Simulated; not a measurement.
**C4H8O2: a ladder of functionals and wavefunction methods**

How much do the methods differ for C4H8O2? The plan is to run it at one geometry with functionals of several rungs and with coupled cluster, and see how far each lands from CCSD(T) at the basis-set limit for the atomisation energy.

Computed with an electronic-structure code, Gaussian basis. Level: functionals in def2-TZVPP, the program's frozen cores in correlated methods.

The runs, in order: LDA (SPW92), PBE-D4, revPBE-D4, BLYP-D4, r2SCAN-D4, B97M-V, PBE0-D4, B3LYP-D4, r2SCANh-D4, r2SCAN0-D4, HSE06-D4, BHLYP-D4, CAM-B3LYP-D4, LC-ωPBE, ωB97X-V, ωB97M-V, B2PLYP, PBE-QIDH; CCSD(T)/def2-SVP; CCSD(T)/def2-TZVPP; MP2/def2-QZVPP; extrapolation to the limit; RPA on PBE.

## (1) Structure used throughout

The geometry comes from an earlier relaxation with PBE0-D4 in a triple-zeta def2 set; it is a stationary point, not always the lowest conformer.

SMILES `C1COCOC1`, 14 atoms, charge 0, spin multiplicity 1.

Atoms are counted from 1 here; the program's logs count them from 0.

Bond lengths: C1–C2 1.528 Å, C1–C6 1.528 Å, C1–H7 1.093 Å, C1–H8 1.093 Å, C2–O3 1.415 Å, C2–H9 1.090 Å, C2–H10 1.098 Å, O3–C4 1.400 Å, C4–O5 1.400 Å, C4–H11 1.099 Å, C4–H12 1.099 Å, O5–C6 1.415 Å, C6–H13 1.090 Å, C6–H14 1.098 Å. Angles: C2–C1–C6 107.3°, C2–C1–H7 109.9°, C2–C1–H8 111.1°, C6–C1–H7 111.1°, C6–C1–H8 109.9°, H7–C1–H8 107.7°, C1–C2–O3 109.2°, C1–C2–H9 112.2°, C1–C2–H10 110.6°, O3–C2–H9 106.6°, O3–C2–H10 110.0°, H9–C2–H10 108.1°, C2–O3–C4 111.1°, O3–C4–O5 112.6°, O3–C4–H11 111.3°, O3–C4–H12 105.7°, O5–C4–H11 105.7°, O5–C4–H12 111.3° and more.

## (2) LDA

This LDA is Slater exchange with PW92 correlation.

Contents of in.yaml:

```yaml
crystal:
  periodic: [false, false, false]
  atoms:
    - {symbol: C, position_ang: [0.060370, 1.228663, 0.317095]}
    - {symbol: C, position_ang: [-0.651178, 0.641065, -0.900609]}
    - {symbol: O, position_ang: [0.041928, -0.514722, -1.332846]}
    - {symbol: C, position_ang: [-0.076339, -1.552016, -0.400410]}
    - {symbol: O, position_ang: [-0.120880, -1.087786, 0.919371]}
    - {symbol: C, position_ang: [0.685888, 0.063596, 1.082341]}
    - {symbol: H, position_ang: [-0.656105, 1.769544, 0.940956]}
    - {symbol: H, position_ang: [0.838002, 1.935288, 0.015331]}
    - {symbol: H, position_ang: [-0.661974, 1.330656, -1.744813]}
    - {symbol: H, position_ang: [-1.690539, 0.386327, -0.655818]}
    - {symbol: H, position_ang: [-1.006198, -2.118425, -0.548033]}
    - {symbol: H, position_ang: [0.793836, -2.201964, -0.566624]}
    - {symbol: H, position_ang: [0.740416, 0.255602, 2.154019]}
    - {symbol: H, position_ang: [1.702772, -0.135839, 0.720041]}
basis:
  gaussian: {orbitals: def2-TZVPP}
hamiltonian: {xc: lda}
output: {orbitals: {seedname: orbitals}}
```

Started as:

```
> dft run in.yaml --threads 2 --pin off --events-out ev --progress --plain --max-ram 32768MiB --backend cuda --devices 0, --max-vram 18GiB
```

After this run come: PBE-D4 (GGA); revPBE-D4 (GGA); BLYP-D4 (GGA); r2SCAN-D4 (meta-GGA); B97M-V (meta-GGA); PBE0-D4 (hybrid); B3LYP-D4 (hybrid); r2SCANh-D4 (hybrid); r2SCAN0-D4 (hybrid); HSE06-D4 (hybrid); BHLYP-D4 (hybrid); CAM-B3LYP-D4 (range-separated); LC-ωPBE (range-separated); ωB97X-V (range-separated); ωB97M-V (range-separated); B2PLYP (double hybrid); PBE-QIDH (double hybrid); CCSD(T) in def2-SVP; CCSD(T) in def2-TZVPP; MP2 in def2-QZVPP; RPA on PBE orbitals.

**Question.** What will the summary of the whole plan be? Wanted: atomisation energy, CCSD(T)/CBS; farthest beyond LDA; mean size of error, GGA; mean size of error, meta-GGA; mean size of error, hybrid; mean size of error, range-separated; mean size of error, double hybrid; gap, smallest and largest; T1 diagnostic.

As calculated:

```
                               quantity                                                                                             value
        atomisation energy, CCSD(T)/CBS                                                                                     5672.2 kJ/mol
 functionals within 28.4 kJ/mol (0.5 %)  revPBE-D4, BLYP-D4, r2SCAN-D4, B97M-V, B3LYP-D4, r2SCANh-D4, LC-ωPBE, ωB97X-V, ωB97M-V, PBE-QIDH
                    farthest beyond LDA                                                                          BHLYP-D4 (-194.3 kJ/mol)
                mean size of error, GGA                                                                                       56.4 kJ/mol
           mean size of error, meta-GGA                                                                                       11.1 kJ/mol
             mean size of error, hybrid                                                                                       63.7 kJ/mol
    mean size of error, range-separated                                                                                       20.5 kJ/mol
      mean size of error, double hybrid                                                                                       38.3 kJ/mol
              gap, smallest and largest                                                             6.17 eV (BLYP-D4), 13.48 eV (LC-ωPBE)
                          T1 diagnostic                                                                                            0.0110
triples share of the correlation energy                                                                                             3.8 %
```

In words: LDA overbinds by 922.6 kJ/mol (16 %). PBE-D4 is off by +155.2 kJ/mol. Double hybrids carry the basis error of their MP2 part in triple zeta, and no dispersion term here, so their miss is partly the set-up's. The rungs meta-GGA, range-separated miss on average by less than the doubt on the reference (28.4 kJ/mol), so they tie. The reference freezes the cores and leaves out relativity and excitations past (T), so misses under about 28.4 kJ/mol can't be ranked. Hartree-Fock recovers 72 % of the binding; the rest is correlation. CCSD(T) in def2-SVP is off by -248.4 kJ/mol, so the small basis spoils what the method gains. The gap grows from 6.2 to 13.5 eV across the functionals, mostly with the share of exact exchange. Against the measured enthalpy of formation, CCSD(T)/CBS is off by +30.8 kJ/mol and PBE-D4 by -124.4 kJ/mol. Left out at every level are anharmonicity, which would lower the calculated values a little, and the spin-orbit lowering of the C, O atoms, which would raise them a little; core-valence correlation, missing in the reference, would lower it.

**Sources of the measured values.**

CRC Handbook of Chemistry and Physics reports, for the gas of C4H8O2 at 298.15 K: enthalpy of formation -340.6 kJ/mol.

Time and hardware: 23 of the runs behind this (inputs of 14 atoms) took 11 s to 3.9 min of wall time each (median 16 s), on one NVIDIA H100 GPU, with 2 threads of AMD EPYC 7R13. For example: PBE-D4/def2-TZVPP single point, 11 s; B97M-V/def2-TZVPP single point, 14 s; r2SCAN0-D4/def2-TZVPP single point, 14 s; CAM-B3LYP-D4/def2-TZVPP single point, 16 s; r2SCAN-D4/def2-TZVPP single point, 17 s; PBE0-D4/def2-TZVP vibrational analysis, 3.9 min. This isn't a like-for-like benchmark. The hosts and some GPUs were shared, and the program was a development build.
